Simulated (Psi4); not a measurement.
# CS (carbon monosulfide) at M06-L/cc-pVTZ

Aim: the vertical ionisation energy of CS (carbon monosulfide) at M06-L/cc-pVTZ, from 2 runs. 

The results are computed with Psi4 1.11.

7 further runs of the same task are left out: 5 that didn't finish, 2 set aside as unsound or not needed.

**What was measured.**

From NIST CCCBDB, for the gas: dipole moment 1.98 D.

The runs below are set against these values where they give the same quantity.

## (1) Starting point

The species is CS (2 atoms), meant as a singlet with charge 0. As SMILES, `[C-]#[S+]`. Geometry: the measured bond length.

Bond lengths: C1–S2 1.535 Å.

## (2) The energy at M06-L/cc-pVTZ

File run_ase.py:

```python
import numpy as np
from ase.calculators.psi4 import Psi4
from ase import Atoms

atoms = Atoms(['C', 'S'], positions=[
    [0.000000, 0.000000, 0.000000],
    [0.000000, 0.000000, 1.534941],
])
calc = Psi4(atoms=atoms, method='m06-l', basis='cc-pVTZ', memory='1600MB', num_threads=1, charge=0, multiplicity=1, label='psi4-calc')
calc.psi4.set_options({'puream': True, 'e_convergence': 1e-09, 'd_convergence': 1e-08, 'scf_type': 'pk', 'dft_radial_points': 99, 'dft_spherical_points': 590})
atoms.calc = calc

print(f'energy: {atoms.get_potential_energy():.6f} eV')
```

Run with:

```bash
$ python run_ase.py
```

psi4-calc.dat, cut to the lines that bear on the results:

```text
[...]
  Running in c1 symmetry.
[...]
  Nuclear repulsion =   33.096394079199136
[...]
  Multiplicity = 1
[...]
  Nalpha       = 11
  Nbeta        = 11
[...]
    Number of basis functions: 64
[...]
   @RKS iter   1:  -436.03160641512716   -1.30061e-01   9.47440e-03 ADIIS/DIIS
[...]
   @RKS iter  11:  -436.22963397061324   -7.38964e-13   9.87608e-10 DIIS
[...]
    Orbital Energies [Eh]
    ---------------------
    Doubly Occupied:
       1A    -88.586838     2A    -10.142763     3A     -7.941594
       4A     -5.848296     5A     -5.848296     6A     -5.847564
       7A     -0.795131     8A     -0.493752     9A     -0.334454
      10A     -0.334454    11A     -0.276279
[...]
  @RKS Final Energy:  -436.22963397061324
   => Energetics <=
    Nuclear Repulsion Energy =             33.0963940791991362
    One-Electron Energy =                -666.1293785983903035
    Two-Electron Energy =                 227.7888220284369538
    DFT Exchange-Correlation Energy =     -30.9854714798590081
    Empirical Dispersion Energy =           0.0000000000000000
    VV10 Nonlocal Energy =                  0.0000000000000000
    Total Energy =                       -436.2296339706132358
[...]
 Multipole Moments:
 ------------------------------------------------------------------------------------
     Multipole            Electronic (a.u.)      Nuclear  (a.u.)        Total (a.u.)
 ------------------------------------------------------------------------------------
 L = 1.  Multiply by 2.5417464519 to convert [e a0] to [Debye]
 Dipole X            :         -0.0000000            0.0000000           -0.0000000
 Dipole Y            :          0.0000000            0.0000000            0.0000000
 Dipole Z            :          0.7330723            0.0110540            0.7441263
 Magnitude           :                                                    0.7441263
[...]
```

Standard output:

```text
energy: -11870.412965 eV
```

Wall time 6 s (1 thread of Intel Xeon 6975P-C (Granite Rapids), shared host); peak memory 0.96 GiB.

## (3) The doublet cation: energy and gradient at UM06-L/cc-pVTZ

File calc.py:

```python
import psi4

psi4.set_memory(1600000000)
psi4.set_num_threads(1)
psi4.core.set_output_file('run.log', False)

geom = psi4.geometry("""
1 2
C
S 1 1.534941
symmetry c1
""")

options = {'reference': 'uks', 'puream': True, 'e_convergence': 1e-09, 'd_convergence': 1e-08, 'scf_type': 'pk', 'dft_radial_points': 99, 'dft_spherical_points': 590, 'maxiter': 200}
psi4.set_options(options)

e, wfn = psi4.gradient('m06-l/cc-pVTZ', return_wfn=True)
print('gradient / Eh bohr^-1')
print(e.np.round(6))
print(f'energy = {wfn.energy():.10f} Eh')
```

Run with:

```bash
$ python calc.py
```

run.log, cut to the lines that bear on the results:

```text
[...]
  Running in c1 symmetry.
[...]
  Nuclear repulsion =   33.096394079199136
[...]
  Multiplicity = 2
[...]
  Nalpha       = 11
  Nbeta        = 10
[...]
    Number of basis functions: 64
[...]
   @UKS iter   1:  -435.75034745498175    1.51198e-01   5.50003e-03 DIIS/ADIIS
[...]
   @UKS iter  13:  -435.82233782591908   -2.44427e-12   5.82315e-09 DIIS
[...]
   @S^2 Observed:                8.228160060E-01
[...]
  @UKS Final Energy:  -435.82233782591908
   => Energetics <=
    Nuclear Repulsion Energy =             33.0963940791991362
    One-Electron Energy =                -658.7287744549748822
    Two-Electron Energy =                 220.4960964277130415
    DFT Exchange-Correlation Energy =     -30.6860538778564269
    Empirical Dispersion Energy =           0.0000000000000000
    VV10 Nonlocal Energy =                  0.0000000000000000
    Total Energy =                       -435.8223378259190781
[...]
 Multipole Moments:
 ------------------------------------------------------------------------------------
     Multipole            Electronic (a.u.)      Nuclear  (a.u.)        Total (a.u.)
 ------------------------------------------------------------------------------------
 L = 1.  Multiply by 2.5417464519 to convert [e a0] to [Debye]
 Dipole X            :         -0.0000000            0.0000000           -0.0000000
 Dipole Y            :         -0.0000000            0.0000000           -0.0000000
 Dipole Z            :         -0.3007347            0.0110540           -0.2896808
 Magnitude           :                                                    0.2896808
[...]
  -Total Gradient:
     Atom            X                  Y                   Z
    ------   -----------------  -----------------  -----------------
       1        0.000000000000    -0.000000000000    -0.051528679925
       2       -0.000000000001    -0.000000000000     0.051556085698
[...]
```

Standard output:

```text
gradient / Eh bohr^-1
[[ 0.       -0.       -0.051529]
 [-0.       -0.        0.051556]]
energy = -435.8223378259 Eh
```

Wall time 12 s (1 thread of Intel Xeon 6975P-C (Granite Rapids), shared host); peak memory 0.92 GiB.

## (4) What came out

Level: M06-L/cc-pVTZ.

```
                                          quantity          value
                          singlet CS: total energy  -436.22963 Eh
                         singlet CS: dipole moment         1.89 D
                           singlet CS: HOMO energy       -7.52 eV
                           singlet CS: LUMO energy       -3.06 eV
                         singlet CS: HOMO–LUMO gap        4.45 eV
                      doublet cation: total energy  -435.82234 Eh
doublet cation: HOMO energy (highest over α and β)      -17.13 eV
 doublet cation: LUMO energy (lowest over α and β)      -13.65 eV
                              doublet cation: ⟨S²⟩          0.823
          doublet cation: largest force on an atom     2.651 eV/Å
vertical ionisation energy (to the doublet cation)      11.083 eV
```

What this shows: The vertical ionisation energy comes to 11.08 eV (1069 kJ/mol). −ε(HOMO) before ionisation, 7.52 eV, is 3.57 eV below this ionisation energy. At M06-L/cc-pVTZ: The measured dipole moment is 1.98 D (NIST CCCBDB); the computed value is 0.09 D (4 %) too low.
